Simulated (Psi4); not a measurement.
**A workflow on C2H3N (isocyanomethane)**

Wanted: a structure relaxation (singlet C2H3N, B3LYP/6-31G*), then a single-point energy (doublet C2H3N+, UB3LYP/6-31G*), then a structure relaxation (doublet C2H3N+, UB3LYP/6-31G*), then the energy (singlet C2H3N, B3LYP/6-31G*) of C2H3N. 

The calculation is run with Psi4 1.11.

**Measured values to compare with.**

NIST CCCBDB quotes, for the gas: dipole moment 3.85 D.

How close the calculation comes is told below.

## 1. The structure to begin with

C2H3N has 6 atoms, charge 0, and is taken as a singlet. As SMILES, `[C-]#[N+]C`. All atoms were displaced at random from a relaxed shape. The run starts from this shape.

Bond lengths: C1–N2 1.151 Å, N2–C3 1.395 Å, C3–H4 1.053 Å, C3–H5 1.049 Å, C3–H6 1.088 Å. Angles: C1–N2–C3 176.9°, N2–C3–H4 114.8°, N2–C3–H5 115.5°, N2–C3–H6 110.8°, H4–C3–H5 105.9°, H4–C3–H6 103.8°, H5–C3–H6 104.9°.

## 2. A structure relaxation at B3LYP/6-31G(d) (density fitting, Cartesian functions) (run 1)

job.dat reads:

```
memory 1.6 GB

molecule geom {
  C      0.832923    -1.736133     0.922192
  N      0.392455    -0.780126     0.456395
  C     -0.121704     0.351054    -0.176878
  H     -1.037639     0.199814    -0.674562
  H      0.514020     0.805779    -0.877122
  H     -0.345194     1.131712     0.547571
  units angstrom
  symmetry c1
}

set {
  basis 6-31G*
}

opt('b3lyp')
print_variables()
```

Run with:

```
$ psi4 -i job.dat -o job.out -n 1
```

job.out:

```text
[...]
  Running in c1 symmetry.
[...]
  Nuclear repulsion =   61.055933112552758
[...]
  Multiplicity = 1
[...]
  Nalpha       = 11
  Nbeta        = 11
[...]
    Number of basis functions: 51
[...]
   @DF-RKS iter   1:  -132.56128717045138   -3.41688e-01   1.06621e-02 DIIS/ADIIS
[...]
   @DF-RKS iter   7:  -132.71656665882028   -9.09495e-13   7.92780e-09 DIIS
[...]
    Orbital Energies [Eh]
    ---------------------
    Doubly Occupied:
       1A    -14.368205     2A    -10.258882     3A    -10.211562
       4A     -0.948019     5A     -0.770197     6A     -0.555650
       7A     -0.475963     8A     -0.475912     9A     -0.332828
      10A     -0.332814    11A     -0.295534
[...]
  @DF-RKS Final Energy:  -132.71656665882028
   => Energetics <=
    Nuclear Repulsion Energy =             59.8607031876297313
    One-Electron Energy =                -296.1727108783316567
    Two-Electron Energy =                 118.7887456662001142
    DFT Exchange-Correlation Energy =     -15.1933046343184674
    Empirical Dispersion Energy =           0.0000000000000000
    VV10 Nonlocal Energy =                  0.0000000000000000
    Total Energy =                       -132.7165666588202839
[...]
 Multipole Moments:
 ------------------------------------------------------------------------------------
     Multipole            Electronic (a.u.)      Nuclear  (a.u.)        Total (a.u.)
 ------------------------------------------------------------------------------------
 L = 1.  Multiply by 2.5417464519 to convert [e a0] to [Debye]
 Dipole X            :          1.1483362           -1.6856914           -0.5373552
 Dipole Y            :         -2.5089145            3.6829529            1.1740384
 Dipole Z            :          1.2960906           -1.9026183           -0.6065276
 Magnitude           :                                                    1.4265317
[...]
  -Total Gradient:
     Atom            X                  Y                   Z
    ------   -----------------  -----------------  -----------------
       1       -0.000037282064     0.000083196352    -0.000051981683
       2        0.000046454626    -0.000104903060     0.000075140833
       3        0.000007305303     0.000010073649    -0.000106619293
       4       -0.000002034926     0.000001323402     0.000025478220
       5       -0.000006876278    -0.000005911819     0.000034556402
       6       -0.000009116006     0.000019059935     0.000022135999
[...]
    Final optimized geometry and variables:
    Molecular point group: c1
    Full point group: C1
    Geometry (in Angstrom), charge = 0, multiplicity = 1:
    C            0.520077637272    -1.136247190474     0.586851395816
    N            0.076541645614    -0.167268320595     0.086596613612
    C           -0.458399097702     1.001533899352    -0.517474938639
    H           -1.393310158071     0.761669440991    -1.033025070326
    H            0.253657328712     1.407137841558    -1.242581084015
    H           -0.658239408732     1.759285430715     0.246348882833
  Variable Map:
  ----------------------------------------------------------------------------
  "CURRENT ENERGY"              =>    -132.716566658820
  "CURRENT REFERENCE ENERGY"    =>    -132.716566658820
[...]
```

Standard output:

```text
Optimizer: Optimization complete!
```

It took 38 s on 1 thread of Intel Xeon Platinum 8259CL at 2.50GHz (Skylake/Cascade Lake), shared host; peak memory 0.43 GiB.

Steps, from the record of the run:

```csv
step,energy from the first frame kept (eV),largest force (eV/Å)
0,0.0000,3.1518
1,-0.1780,0.6354
2,-0.1830,0.2004
3,-0.1837,0.0524
4,-0.1839,0.0386
5,-0.1840,0.0284
6,-0.1841,0.0070
```

After the run. Bond lengths: C1–N2 1.177 Å, N2–C3 1.420 Å, C3–H4 1.094 Å, C3–H5 1.094 Å, C3–H6 1.094 Å. Angles: C1–N2–C3 180.0°, N2–C3–H4 110.0°, N2–C3–H5 110.0°, N2–C3–H6 110.0°, H4–C3–H5 109.0°, H4–C3–H6 108.9°, H5–C3–H6 108.9°.

## 3. The doublet cation: the energy at UB3LYP/6-31G(d) (density fitting, Cartesian functions) (run 2)

calc.dat reads:

```
memory 1.6 GB

molecule geom {
  1 2
  C      0.840714    -1.755141     0.935960
  N      0.397178    -0.786162     0.435705
  C     -0.137763     0.382640    -0.168366
  H     -1.072674     0.142776    -0.683916
  H      0.574293     0.788244    -0.893472
  H     -0.337603     1.140392     0.595458
  units angstrom
  symmetry c1
}

set {
  reference uks
}

energy('b3lyp/6-31G*')
```

Run with:

```
$ psi4 -n 1 calc.dat calc.out
```

calc.out:

```text
[...]
  Running in c1 symmetry.
[...]
  Nuclear repulsion =   59.860704739916848
[...]
  Multiplicity = 2
[...]
  Nalpha       = 11
  Nbeta        = 10
[...]
    Number of basis functions: 51
[...]
   @DF-UKS iter   1:  -132.15834008974272   -3.13833e-02   1.07928e-02 DIIS/ADIIS
[...]
   @DF-UKS iter  10:  -132.30338126408461   -1.16032e-07   9.59202e-07 DIIS
[...]
   @S^2 Observed:                7.830902875E-01
[...]
    Orbital Energies [Eh]
    ---------------------
    Alpha Occupied:
       1A    -14.725799     2A    -10.646572     3A    -10.485665
       4A     -1.271564     5A     -1.047626     6A     -0.812558
       7A     -0.740643     8A     -0.730674     9A     -0.730652
      10A     -0.627476    11A     -0.627437
    Alpha Virtual:
      12A     -0.307578    13A     -0.307576    14A     -0.095797
      15A     -0.084552    16A     -0.041945    17A     -0.041893
      18A      0.066942    19A      0.169567    20A      0.230345
      21A      0.230350    22A      0.275392    23A      0.357624
      24A      0.357655    25A      0.544964    26A      0.547211
[...]
  @DF-UKS Final Energy:  -132.30338126408461
   => Energetics <=
    Nuclear Repulsion Energy =             59.8607047399168479
    One-Electron Energy =                -289.5163896038344546
    Two-Electron Energy =                 112.2512089729815727
    DFT Exchange-Correlation Energy =     -14.8989053731485779
    Empirical Dispersion Energy =           0.0000000000000000
    VV10 Nonlocal Energy =                  0.0000000000000000
    Total Energy =                       -132.3033812640846065
  UHF NO Occupations:
  HONO-2 :    9  A 1.9917888
  HONO-1 :   10  A 1.9917851
[...]
 Multipole Moments:
 ------------------------------------------------------------------------------------
     Multipole            Electronic (a.u.)      Nuclear  (a.u.)        Total (a.u.)
 ------------------------------------------------------------------------------------
 L = 1.  Multiply by 2.5417464519 to convert [e a0] to [Debye]
 Dipole X            :          1.7487521           -1.6856919            0.0630602
 Dipole Y            :         -3.8207075            3.6829534           -0.1377540
 Dipole Z            :          1.9737463           -1.9026171            0.0711292
 Magnitude           :                                                    0.1673683
[...]
```

It took 11 s on 1 thread of Intel Xeon Platinum 8259CL at 2.50GHz (Skylake/Cascade Lake), shared host; peak memory 0.39 GiB.

## 4. The doublet cation: a geometry optimisation at UB3LYP/6-31G(d) (density fitting, Cartesian functions) (run 3)

job.dat reads:

```
memory 1600 MB

molecule {
  1 2
  C      0.840714    -1.755141     0.935960
  N      0.397178    -0.786162     0.435705
  C     -0.137763     0.382640    -0.168366
  H     -1.072674     0.142776    -0.683916
  H      0.574293     0.788244    -0.893472
  H     -0.337603     1.140392     0.595458
  symmetry c1
}

set {
  basis 6-31G*
  reference uks
}

energy_value, wavefunction = optimize('b3lyp', return_wfn=True)
```

Run with:

```
$ psi4 -n 1 job.dat job.out
```

job.out:

```text
[...]
  Running in c1 symmetry.
[...]
  Nuclear repulsion =   59.860704739916848
[...]
  Multiplicity = 2
[...]
  Nalpha       = 11
  Nbeta        = 10
[...]
    Number of basis functions: 51
[...]
   @DF-UKS iter   1:  -132.15834008974272   -3.13833e-02   1.07928e-02 ADIIS/DIIS
[...]
   @DF-UKS iter   8:  -132.30646980064907   -1.30740e-12   3.17922e-09 DIIS
[...]
   @S^2 Observed:                7.760352466E-01
[...]
    Orbital Energies [Eh]
    ---------------------
    Alpha Occupied:
       1A    -14.719767     2A    -10.637769     3A    -10.487766
       4A     -1.280128     5A     -1.044589     6A     -0.803941
       7A     -0.736930     8A     -0.734697     9A     -0.734697
      10A     -0.634422    11A     -0.634421
    Alpha Virtual:
      12A     -0.294689    13A     -0.294688    14A     -0.098779
      15A     -0.095380    16A     -0.043529    17A     -0.043528
      18A      0.066249    19A      0.185226    20A      0.227891
      21A      0.227894    22A      0.275737    23A      0.358753
      24A      0.358755    25A      0.542457    26A      0.542464
[...]
  @DF-UKS Final Energy:  -132.30646980064907
   => Energetics <=
    Nuclear Repulsion Energy =             60.1910752357063998
    One-Electron Energy =                -290.1618321938368581
    Two-Electron Energy =                 112.5840496561682471
    DFT Exchange-Correlation Energy =     -14.9197624986868380
    Empirical Dispersion Energy =           0.0000000000000000
    VV10 Nonlocal Energy =                  0.0000000000000000
    Total Energy =                       -132.3064698006490687
  UHF NO Occupations:
  HONO-2 :    9  A 1.9935517
  HONO-1 :   10  A 1.9935517
[...]
 Multipole Moments:
 ------------------------------------------------------------------------------------
     Multipole            Electronic (a.u.)      Nuclear  (a.u.)        Total (a.u.)
 ------------------------------------------------------------------------------------
 L = 1.  Multiply by 2.5417464519 to convert [e a0] to [Debye]
 Dipole X            :          1.7126438           -1.6471560            0.0654879
 Dipole Y            :         -3.7418652            3.5987917           -0.1430736
 Dipole Z            :          1.9331334           -1.8592653            0.0738681
 Magnitude           :                                                    0.1738252
[...]
  -Total Gradient:
     Atom            X                  Y                   Z
    ------   -----------------  -----------------  -----------------
       1       -0.000012775688     0.000028702476    -0.000018405662
       2        0.000013159610    -0.000029439524     0.000021288239
       3        0.000008756361    -0.000019547975     0.000009519546
       4       -0.000003395178     0.000009202829    -0.000004306188
       5       -0.000003353683     0.000007715667    -0.000003228507
       6       -0.000004617816     0.000008486989    -0.000004797525
[...]
    Final optimized geometry and variables:
    Molecular point group: c1
    Full point group: C1
    Geometry (in Angstrom), charge = 1, multiplicity = 2:
    C            0.513867971470    -1.122710951373     0.579958380155
    N            0.082140663596    -0.179476379669     0.092777307157
    C           -0.462176799644     1.009786478424    -0.521679800725
    H           -1.391028656388     0.723839484633    -1.022809486850
    H            0.279598498327     1.378642801543    -1.235386008865
    H           -0.645338920308     1.735797750766     0.275202032263
    Psi4 run time: 0:00:51.26
[...]
```

Standard output:

```text
Optimizer: Optimization complete!
```

Wall time 53 s (1 thread of Intel Xeon Platinum 8259CL at 2.50GHz (Skylake/Cascade Lake), shared host); peak memory 0.43 GiB.

Step by step:

```csv
step,energy from the first frame kept (eV),largest force (eV/Å)
0,0.0000,4.0253
1,-0.0797,0.5276
2,-0.0831,0.2344
3,-0.0841,0.0243
4,-0.0840,0.0020
```

After the run. Bond lengths: C1–N2 1.146 Å, N2–C3 1.445 Å, C3–H4 1.093 Å, C3–H5 1.093 Å, C3–H6 1.093 Å. Angles: C1–N2–C3 180.0°, N2–C3–H4 107.4°, N2–C3–H5 107.4°, N2–C3–H6 107.4°, H4–C3–H5 111.4°, H4–C3–H6 111.4°, H5–C3–H6 111.4°.

## 5. A single-point energy at B3LYP/6-31G(d) (density fitting, Cartesian functions) (run 4)

c2h3n.xyz reads:

```xyz
6
C2H3N
C      0.834504    -1.741605     0.929067
N      0.402777    -0.798370     0.441886
C     -0.141541     0.390893    -0.172571
H     -1.070392     0.104946    -0.673701
H      0.600235     0.759749    -0.886277
H     -0.324703     1.116904     0.624311
```

calc.py reads:

```python
import psi4

psi4.set_memory(1600000000)
psi4.set_num_threads(1)
psi4.core.set_output_file('run.log', False)

with open('c2h3n.xyz') as f:
    atoms = ''.join(f.readlines()[2:])
geom = psi4.geometry('0 1\n' + atoms + '')

psi4.set_options({
    'basis': '6-31G*',
    'reference': 'rks',
})

energy_value = psi4.energy("b3lyp")
print(f'b3lyp energy: {energy_value:.10f} Eh')
```

Run with:

```
$ python calc.py
```

run.log:

```text
[...]
  Running in c1 symmetry.
[...]
  Nuclear repulsion =   60.191068874933137
[...]
  Multiplicity = 1
[...]
  Nalpha       = 11
  Nbeta        = 11
[...]
    Number of basis functions: 51
[...]
   @DF-RKS iter   1:  -132.57416017198449   -4.31277e-01   1.02397e-02 ADIIS/DIIS
[...]
   @DF-RKS iter   8:  -132.71347880731147   -1.28395e-08   2.89847e-07 DIIS
[...]
    Orbital Energies [Eh]
    ---------------------
    Doubly Occupied:
       1A    -14.362285     2A    -10.262334     3A    -10.198028
       4A     -0.951583     5A     -0.772153     6A     -0.545808
       7A     -0.480074     8A     -0.480074     9A     -0.338777
      10A     -0.338776    11A     -0.287368
[...]
  @DF-RKS Final Energy:  -132.71347880731147
   => Energetics <=
    Nuclear Repulsion Energy =             60.1910688749331371
    One-Electron Energy =                -296.8307511222694757
    Two-Electron Energy =                 119.1383897923389981
    DFT Exchange-Correlation Energy =     -15.2121863523141272
    Empirical Dispersion Energy =           0.0000000000000000
    VV10 Nonlocal Energy =                  0.0000000000000000
    Total Energy =                       -132.7134788073114748
[...]
 Multipole Moments:
 ------------------------------------------------------------------------------------
     Multipole            Electronic (a.u.)      Nuclear  (a.u.)        Total (a.u.)
 ------------------------------------------------------------------------------------
 L = 1.  Multiply by 2.5417464519 to convert [e a0] to [Debye]
 Dipole X            :          1.0869933           -1.6471552           -0.5601619
 Dipole Y            :         -2.3749253            3.5987918            1.2238665
 Dipole Z            :          1.2269964           -1.8592650           -0.6322686
 Magnitude           :                                                    1.4870757
[...]
```

On the terminal:

```text
b3lyp energy: -132.7134788073 Eh
```

It took 6.9 s on 1 thread of Intel Xeon Platinum 8259CL at 2.50GHz (Skylake/Cascade Lake), shared host; peak memory 0.39 GiB.

## 6. What came out

| quantity | value |
| --- | --- |
| run 1, B3LYP/6-31G*: total energy at the end | -132.71657 Eh |
| run 1, B3LYP/6-31G*: dipole moment | 3.63 D |
| run 1, B3LYP/6-31G*: HOMO energy | -8.04 eV |
| run 1, B3LYP/6-31G*: LUMO energy | 0.96 eV |
| run 1, B3LYP/6-31G*: HOMO–LUMO gap | 9.00 eV |
| doublet cation, run 2: total energy | -132.30338 Eh |
| doublet cation, run 2: HOMO energy (highest over α and β) | -16.84 eV |
| doublet cation, run 2: LUMO energy (lowest over α and β) | -14.05 eV |
| doublet cation, run 2: ⟨S²⟩ | 0.783 |
| doublet cation, run 3: total energy at the end | -132.30647 Eh |
| doublet cation, run 3: HOMO energy (highest over α and β) | -17.04 eV |
| doublet cation, run 3: LUMO energy (lowest over α and β) | -13.94 eV |
| doublet cation, run 3: ⟨S²⟩ | 0.776 |
| run 4, B3LYP/6-31G*: total energy | -132.71348 Eh |
| run 4, B3LYP/6-31G*: dipole moment | 3.78 D |
| run 4, B3LYP/6-31G*: HOMO energy | -7.82 eV |
| run 4, B3LYP/6-31G*: LUMO energy | 1.34 eV |
| run 4, B3LYP/6-31G*: HOMO–LUMO gap | 9.16 eV |
| adiabatic ionisation energy (to the doublet cation, no zero-point term) | 11.159 eV |

**Reading.** The adiabatic ionisation energy (to the doublet cation, no zero-point term) is 11.16 eV (1077 kJ/mol). The optimisation (run 1, B3LYP/6-31G*) took 7 steps and changed the energy by -0.184 eV. At B3LYP/6-31G*: Experiment gives 3.85 D for the dipole moment (NIST CCCBDB), so the computed value is 0.22 D (6 %) too low. The optimisation (doublet cation, run 3) took 5 steps and changed the energy by -0.084 eV.
